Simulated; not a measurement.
**AlH2O (quartet): wave-function methods side by side, cc-pVDZ**

How much of the correlation energy of AlH2O (quartet) does each wave-function method recover here?

Method: cc-pVDZ, core rule «outside noble gas», up to 6 orbitals frozen; program: unnamed code, Gaussian basis.

To be run: UHF; CCSD(T) on ROHF; CCSD(T) on UHF; BCCD(T) on ROHF; CISD; CCSDT(Q) on ROHF; CCSDT(Q) on UHF.

37 further runs of the same task are left out: 16 for a known fault of the program, 10 that didn't finish, 11 set aside as unsound or not needed.

### 1 The system

The geometry is a PBE0/def2-TZVP stationary point (not a proven minimum).

4 atoms, charge 0, spin multiplicity 4.

Atoms are counted from 1 here; the program's logs count them from 0.

Bond lengths: Al1–O2 1.747 Å, Al1–H3 1.777 Å, Al1–H4 1.777 Å. Angles: O2–Al1–H3 65.9°, O2–Al1–H4 65.9°, H3–Al1–H4 131.8°.

In the tables R marks a restricted open-shell determinant and U an unrestricted one; energies count from the table's Hartree-Fock row.

### 2 UHF

in.yaml reads:

```yaml
crystal:
  periodic: [false, false, false]
  atoms:
    - {symbol: Al, position_ang: [0.000000, 0.000000, 0.653528]}
    - {symbol: O, position_ang: [0.000000, 0.000000, -1.093006]}
    - {symbol: H, position_ang: [0.000000, -1.622098, -0.072304]}
    - {symbol: H, position_ang: [0.000000, 1.622098, -0.072304]}
basis:
  gaussian: {orbitals: cc-pVDZ}
magnetization: {spin_polarized: true, initial_magnetization: 3}
hamiltonian: {xc: hf}
output: {orbitals: {seedname: orbitals}}
```

Started as:

```
> dft run in.yaml --threads 1 --pin off --events-out ev --progress --plain --max-ram 2393MiB
```

The log of the run:

```text
Functional definition: HF
  name "HF"
  cite "Fock, Z. Phys. 61, 126 (1930) doi:10.1007/BF01340294"
  parent pbe
  exchange = exact_x
  correlation = 0
397 factors; integrals over basis functions are off by at most 1.1e-3 eV
mean field evaluation 1: about -8644.3046 eV, gradient 1.6e1 eV
mean field evaluation 2: about -8644.3618 eV, gradient 1.6e1 eV
mean field evaluation 4: about -8646.2162 eV, gradient 2.6e0 eV
mean field evaluation 8: about -8646.3886 eV, gradient 3.4e-1 eV
mean field evaluation 16: about -8646.3941 eV, gradient 1.4e-5 eV
mean field evaluation 32: about -8646.3624 eV, gradient 5.0e-1 eV
mean field evaluation 64: about -8646.0860 eV, gradient 1.1e0 eV
mean field evaluation 96: about -8645.9968 eV, gradient 6.5e-1 eV
mean field -8646.39406593 eV, -317.7491211866 hartree, gradient 1.4e-5 eV, S^2 3.826528; 4 other end points of the search recorded, 0 dependent functions left out
reference -8646.39406593 eV, -317.7491211866 hartree; 13, 10 occupied and 29, 32 virtual orbitals, 397 factors
Total energy: -8646.39406593 eV, -317.7491211866 hartree
```

Run time: 0.6 s. Hardware: 1 thread of Arm Neoverse V2, shared host.

From the report: ⟨S²⟩ of the determinant 3.827 (pure quartet: 3.75).

### 3 CCSD(T) on ROHF

in.yaml: that of step 2 with these lines changed.

```diff
@@ -9,4 +9,4 @@
   gaussian: {orbitals: cc-pVDZ}
-magnetization: {spin_polarized: true, initial_magnetization: 3}
-hamiltonian: {xc: hf}
-output: {orbitals: {seedname: orbitals}}
+magnetization: {spin_polarized: false, initial_magnetization: 3}
+correlation: {method: ccsd_t, electrons: outside_noble_gas}
+output: {forces: true}
```

Same command.

The log of the run, cut to the lines that bear on the results:

```text
Functional definition: HF
  name "HF"
  cite "Fock, Z. Phys. 61, 126 (1930) doi:10.1007/BF01340294"
  parent pbe
[...]
397 factors; integrals over basis functions are off by at most 1.1e-3 eV
[...]
mean field -8645.74102374 eV, -317.7251223287 hartree, gradient 1.8e-6 eV, S^2 3.750000; 17 other end points of the search recorded, 0 dependent functions left out
[...]
determinant -8645.74102374 eV, -317.7251223287 hartree, with singles and doubles -8652.98412002 eV, -317.9913012074 hartree
determinant -8645.70040710 eV, -317.7236296947 hartree, with singles and doubles -8652.89815102 eV, -317.9881419050 hartree
determinant -8645.69859451 eV, -317.7235630832 hartree, with singles and doubles -8652.92852531 eV, -317.9892581396 hartree
determinant -8645.56565138 eV, -317.7186775134 hartree, with singles and doubles -8652.23875628 eV, -317.9639095951 hartree
[...]
6 core orbitals not correlated: weight in the atoms' cores, before any rotation towards them, 1.000 or more for the frozen orbitals, at most 0.000 for the correlated occupied ones
reference -8645.74102374 eV, -317.7251223287 hartree; 7, 4 occupied and 29, 32 virtual orbitals, 397 factors
second order -5.87269073 eV of doubles, -0.35154819 eV of singles
cycle   1  -7.24725586 eV  change   -4.6e-7 eV  update   3.0e-6
[...]
cycle   6  -7.24725038 eV  change   -1.9e-7 eV  update   9.1e-8
perturbative correction -0.23942882 eV, -0.0087988468 hartree
[...]
Total energy: -8653.22770294 eV, -318.0002527146 hartree
Atom 0 at     0.000000     0.000000     0.653528 Å, force     0.000000     0.000000     1.440812 eV/Å
Atom 1 at     0.000000     0.000000    -1.093006 Å, force     0.000000    -0.000000    -1.493882 eV/Å
Atom 2 at     0.000000    -1.622098    -0.072304 Å, force     0.000000    -0.165536     0.026535 eV/Å
Atom 3 at     0.000000     1.622098    -0.072304 Å, force     0.000000     0.165536     0.026535 eV/Å
Dipole moment:    -0.000000    -0.000000     0.398117 e Å
```

It took 7.5 s on 1 thread of Arm Neoverse V2, shared host.

From the report: correlation -7.4867 eV; T1 0.069; largest double amplitude 0.07.

### 4 CCSD(T) on UHF

in.yaml: that of step 3 with these lines changed.

```diff
@@ -9,3 +9,3 @@
   gaussian: {orbitals: cc-pVDZ}
-magnetization: {spin_polarized: false, initial_magnetization: 3}
+magnetization: {spin_polarized: true, initial_magnetization: 3}
 correlation: {method: ccsd_t, electrons: outside_noble_gas}
```

Launched as before.

The log of the run, cut to the lines that bear on the results:

```text
Functional definition: HF
  name "HF"
  cite "Fock, Z. Phys. 61, 126 (1930) doi:10.1007/BF01340294"
  parent pbe
[...]
397 factors; integrals over basis functions are off by at most 1.1e-3 eV
[...]
mean field -8646.39406593 eV, -317.7491211866 hartree, gradient 2.3e-6 eV, S^2 3.826528; 14 other end points of the search recorded, 0 dependent functions left out
determinant -8646.39406593 eV, -317.7491211866 hartree, with singles and doubles -8653.00667511 eV, -317.9921300919 hartree
determinant -8646.01657902 eV, -317.7352487985 hartree, with singles and doubles -8652.26350945 eV, -317.9648192574 hartree
determinant -8644.81261041 eV, -317.6910037680 hartree, with singles and doubles -8650.96170796 eV, -317.9169789351 hartree
determinant -8644.12199954 eV, -317.6656242868 hartree, with singles and doubles -8650.45074733 eV, -317.8982014783 hartree
[...]
6 core orbitals not correlated: weight in the atoms' cores, before any rotation towards them, 1.000 or more for the frozen orbitals, at most 0.000 for the correlated occupied ones
reference -8646.39406593 eV, -317.7491211866 hartree; 7, 4 occupied and 29, 32 virtual orbitals, 397 factors
second order -5.60554488 eV of doubles, -0.00000000 eV of singles
cycle   1  -6.61296432 eV  change   -3.6e-4 eV  update   3.5e-3
[...]
cycle  14  -6.61956564 eV  change    5.7e-8 eV  update   8.0e-8
perturbative correction -0.21781072 eV, -0.0080043965 hartree
[...]
Total energy: -8653.23144229 eV, -318.0003901333 hartree
Atom 0 at     0.000000     0.000000     0.653528 Å, force    -0.000000    -0.000000     1.444944 eV/Å
Atom 1 at     0.000000     0.000000    -1.093006 Å, force    -0.000000     0.000000    -1.502834 eV/Å
Atom 2 at     0.000000    -1.622098    -0.072304 Å, force     0.000000    -0.164732     0.028945 eV/Å
Atom 3 at     0.000000     1.622098    -0.072304 Å, force    -0.000000     0.164732     0.028945 eV/Å
Dipole moment:    -0.000000     0.000000     0.398138 e Å
```

Run time: 4.9 s. Hardware: 1 thread of Arm Neoverse V2, shared host.

From the report: ⟨S²⟩ of the determinant 3.827 (pure quartet: 3.75); correlation -6.8374 eV; T1 0.050; largest double amplitude 0.07.

### 5 BCCD(T) on ROHF

in.yaml: that of step 4 with these lines changed.

```diff
@@ -9,4 +9,3 @@
   gaussian: {orbitals: cc-pVDZ}
-magnetization: {spin_polarized: true, initial_magnetization: 3}
-correlation: {method: ccsd_t, electrons: outside_noble_gas}
-output: {forces: true}
+magnetization: {spin_polarized: false, initial_magnetization: 3}
+correlation: {method: bccd_t, electrons: outside_noble_gas}
```

Same command.

The log of the run, cut to the lines that bear on the results:

```text
Functional definition: HF
  name "HF"
  cite "Fock, Z. Phys. 61, 126 (1930) doi:10.1007/BF01340294"
  parent pbe
[...]
397 factors; integrals over basis functions are off by at most 1.1e-3 eV
[...]
mean field -8645.74102374 eV, -317.7251223287 hartree, gradient 1.8e-6 eV, S^2 3.750000; 17 other end points of the search recorded, 0 dependent functions left out
[...]
determinant -8645.74102374 eV, -317.7251223287 hartree, with singles and doubles -8652.98412002 eV, -317.9913012074 hartree
determinant -8645.70040710 eV, -317.7236296947 hartree, with singles and doubles -8652.89815102 eV, -317.9881419050 hartree
determinant -8645.69859451 eV, -317.7235630832 hartree, with singles and doubles -8652.92852531 eV, -317.9892581396 hartree
determinant -8645.56565138 eV, -317.7186775134 hartree, with singles and doubles -8652.23875628 eV, -317.9639095951 hartree
[...]
determinant -8645.74102374 eV, -317.7251223287 hartree, with singles and doubles -8652.98827914 eV, -317.9914540523 hartree
determinant -8645.70040710 eV, -317.7236296947 hartree, with singles and doubles -8652.93680628 eV, -317.9895624596 hartree
determinant -8645.69859451 eV, -317.7235630832 hartree, with singles and doubles -8652.95464095 eV, -317.9902178714 hartree
6 core orbitals not correlated: weight in the atoms' cores, before any rotation towards them, 1.000 or more for the frozen orbitals, at most 0.000 for the correlated occupied ones
reference -8645.74102374 eV, -317.7251223287 hartree; 7, 4 occupied and 29, 32 virtual orbitals, 397 factors
second order -5.87269073 eV of doubles, -0.35154819 eV of singles
cycle   1  -7.18737749 eV  change    6.0e-2 eV  update   4.0e-2
[...]
cycle  11  -7.20236146 eV  change   -3.9e-6 eV  update   1.2e-5
perturbative correction -0.28839798 eV, -0.0105984304 hartree
Total energy: -8653.23178318 eV, -318.0004026608 hartree
```

Run time: 6.5 s. Hardware: 1 thread of Arm Neoverse V2, shared host.

From the report: correlation -7.4908 eV; largest double amplitude 0.07.

### 6 CISD

in.yaml: that of step 5 with these lines changed.

```diff
@@ -10,2 +10,2 @@
 magnetization: {spin_polarized: false, initial_magnetization: 3}
-correlation: {method: bccd_t, electrons: outside_noble_gas}
+correlation: {active_space: {ras: {orbitals: [4, 3, 29], electrons: 11, max_holes: 2, max_particles: 2}, fixed_orbitals: true}}
```

Launched as before.

The log of the run, cut to the lines that bear on the results:

```text
Functional definition: HF
  name "HF"
  cite "Fock, Z. Phys. 61, 126 (1930) doi:10.1007/BF01340294"
  parent pbe
[...]
397 factors; integrals over basis functions are off by at most 1.1e-3 eV
[...]
mean field -8645.74102374 eV, -317.7251223287 hartree, gradient 1.8e-6 eV, S^2 3.750000; 13 other end points of the search recorded, 0 dependent functions left out
reference -8645.74102374 eV, -317.7251223287 hartree; 13, 10 occupied and 29, 32 virtual orbitals, 397 factors
state -8652.37766537 eV, -317.9690144100 hartree
Total energy: -8652.37766537 eV, -317.9690144100 hartree
```

Run time: 6.5 s. Hardware: 1 thread of Arm Neoverse V2, shared host.

From the report: 46,207 determinants.

### 7 CCSDT(Q) on ROHF

in.yaml: that of step 6 with these lines changed.

```diff
@@ -10,2 +10,2 @@
 magnetization: {spin_polarized: false, initial_magnetization: 3}
-correlation: {active_space: {ras: {orbitals: [4, 3, 29], electrons: 11, max_holes: 2, max_particles: 2}, fixed_orbitals: true}}
+correlation: {method: ccsdt_q, electrons: outside_noble_gas}
```

Same command.

The log of the run, cut to the lines that bear on the results:

```text
Functional definition: HF
  name "HF"
  cite "Fock, Z. Phys. 61, 126 (1930) doi:10.1007/BF01340294"
  parent pbe
[...]
789 factors; integrals over basis functions are off by at most 1.5e-7 eV
[...]
mean field -8645.74121462 eV, -317.7251293434 hartree, gradient 1.8e-6 eV, S^2 3.750000; 17 other end points of the search recorded, 0 dependent functions left out
[...]
determinant -8645.74121462 eV, -317.7251293434 hartree, with singles and doubles -8652.98431750 eV, -317.9913084648 hartree
determinant -8645.70060673 eV, -317.7236370308 hartree, with singles and doubles -8652.89834117 eV, -317.9881488930 hartree
determinant -8645.69879159 eV, -317.7235703257 hartree, with singles and doubles -8652.92872916 eV, -317.9892656310 hartree
determinant -8645.56583716 eV, -317.7186843407 hartree, with singles and doubles -8652.23895909 eV, -317.9639170482 hartree
[...]
determinant -8645.74121462 eV, -317.7251293434 hartree, with singles and doubles -8652.98847660 eV, -317.9914613089 hartree
determinant -8645.70060673 eV, -317.7236370308 hartree, with singles and doubles -8652.93700011 eV, -317.9895695828 hartree
determinant -8645.69879159 eV, -317.7235703257 hartree, with singles and doubles -8652.95484424 eV, -317.9902253423 hartree
6 core orbitals not correlated: weight in the atoms' cores, before any rotation towards them, 1.000 or more for the frozen orbitals, at most 0.000 for the correlated occupied ones
reference -8645.74121462 eV, -317.7251293434 hartree; 7, 4 occupied and 29, 32 virtual orbitals, 789 factors
second order -5.87274123 eV of doubles, -0.35154955 eV of singles
cycle   1  -6.60003318 eV  change   -3.7e-1 eV  update   1.3e-1
[...]
cycle  24  -7.53564145 eV  change    1.8e-7 eV  update   1.1e-6
perturbative correction -0.03601614 eV, -0.0013235686 hartree
Total energy: -8653.31287220 eV, -318.0033826272 hartree
```

Run time: 25 s. Hardware: 1 thread of Arm Neoverse V2, shared host; peak memory 0.32 GiB.

From the report: correlation -7.5717 eV; T1 0.071; largest double amplitude 0.09.

### 8 CCSDT(Q) on UHF

in.yaml: that of step 7 with these lines changed.

```diff
@@ -9,3 +9,3 @@
   gaussian: {orbitals: cc-pVDZ}
-magnetization: {spin_polarized: false, initial_magnetization: 3}
+magnetization: {spin_polarized: true, initial_magnetization: 3}
 correlation: {method: ccsdt_q, electrons: outside_noble_gas}
```

Launched as before.

The log of the run, cut to the lines that bear on the results:

```text
Functional definition: HF
  name "HF"
  cite "Fock, Z. Phys. 61, 126 (1930) doi:10.1007/BF01340294"
  parent pbe
[...]
789 factors; integrals over basis functions are off by at most 1.5e-7 eV
[...]
mean field -8646.39426116 eV, -317.7491283612 hartree, gradient 2.3e-6 eV, S^2 3.826529; 14 other end points of the search recorded, 0 dependent functions left out
determinant -8646.39426116 eV, -317.7491283612 hartree, with singles and doubles -8653.00687268 eV, -317.9921373522 hartree
determinant -8646.01677306 eV, -317.7352559293 hartree, with singles and doubles -8652.26371386 eV, -317.9648267694 hartree
determinant -8644.81282296 eV, -317.6910115792 hartree, with singles and doubles -8650.96193242 eV, -317.9169871837 hartree
determinant -8644.12217521 eV, -317.6656307425 hartree, with singles and doubles -8650.45094082 eV, -317.8982085889 hartree
determinant -8644.01835756 eV, -317.6618155143 hartree, with singles and doubles -8650.19893660 eV, -317.8889476044 hartree
determinant -8643.91337880 eV, -317.6579576161 hartree, with singles and doubles -8650.54842015 eV, -317.9017908882 hartree
6 core orbitals not correlated: weight in the atoms' cores, before any rotation towards them, 1.000 or more for the frozen orbitals, at most 0.000 for the correlated occupied ones
reference -8646.39426116 eV, -317.7491283612 hartree; 7, 4 occupied and 29, 32 virtual orbitals, 789 factors
second order -5.60558115 eV of doubles, -0.00000000 eV of singles
cycle   1  -6.03462266 eV  change   -4.3e-1 eV  update   1.1e-1
[...]
cycle  24  -6.88626369 eV  change   -3.4e-7 eV  update   7.9e-7
perturbative correction -0.03453635 eV, -0.0012691874 hartree
Total energy: -8653.31506120 eV, -318.0034630716 hartree
```

Run time: 20 s. Hardware: 1 thread of Arm Neoverse V2, shared host; peak memory 0.28 GiB.

From the report: ⟨S²⟩ of the determinant 3.827 (pure quartet: 3.75); correlation -6.9208 eV; T1 0.052; largest double amplitude 0.09.

### 9 All levels against the top one

The yardstick is UCCSDT(Q), where the cluster series has nearly closed. The times of RCCSD(T), UCCSD(T) include forces.

Differences are taken before rounding.

```
   method  energy from the lowest RHF (meV)  from UCCSDT(Q) (meV)   time
      RHF                               0.0               +7574.0       
      UHF                            -653.0               +6921.0       
     RMP2                           -6224.2               +1349.8       
     UMP2                           -6258.6               +1315.5       
     CISD                           -6636.6                +937.4  6.5 s
    RCCSD                           -7247.3                +326.8       
    UCCSD                           -7272.6                +301.4       
 RCCSD(T)                           -7486.7                 +87.4  7.5 s
 UCCSD(T)                           -7490.4                 +83.6  4.9 s
  BCCD(T)                           -7490.8                 +83.3  6.5 s
   RCCSDT                           -7535.8                 +38.2       
   UCCSDT                           -7539.5                 +34.5       
RCCSDT(Q)                           -7571.8                  +2.2   25 s
UCCSDT(Q)                           -7574.0                     0   20 s
```

Among the levels timed on like hardware and quicker than the yardstick, those that no quicker one beats, quickest first: UCCSD(T) (4.9 s, +83.6 meV); BCCD(T) (6.5 s, +83.3 meV).

With the free atoms at the same levels and basis (separate runs), the atomisation energy is 4.712 eV at UCCSDT(Q), 4.641 eV at RCCSD(T), 4.643 eV at UCCSD(T), 1.875 eV at RHF.

### 10 Outcome

```
                         quantity                      value
   UCCSDT(Q) below the RHF energy                 -7.5740 eV
              RMP2 from UCCSDT(Q)                +1349.8 meV
              UMP2 from UCCSDT(Q)                +1315.5 meV
             RCCSD from UCCSDT(Q)                 +326.8 meV
          RCCSD(T) from UCCSDT(Q)                  +87.4 meV
          UCCSD(T) from UCCSDT(Q)                  +83.6 meV
         RCCSDT(Q) from UCCSDT(Q)                   +2.2 meV
levels within 1 kcal/mol (43 meV)  RCCSDT, UCCSDT, RCCSDT(Q)
                    T1 diagnostic                      0.069
```

What this shows: RCCSD(T) lands +87.4 meV from the yardstick (1.2 % of the correlation energy). These misses are within one basis, not against nature; the frozen cores of restricted and unrestricted runs differ, which can shift their rows.

BCCD(T) reaches 83.3 meV from the reference in 6.5 s, where UCCSDT(Q) took 20 s; the quickest level in the cost chart, UCCSD(T), takes 4.9 s and misses by 83.6 meV.
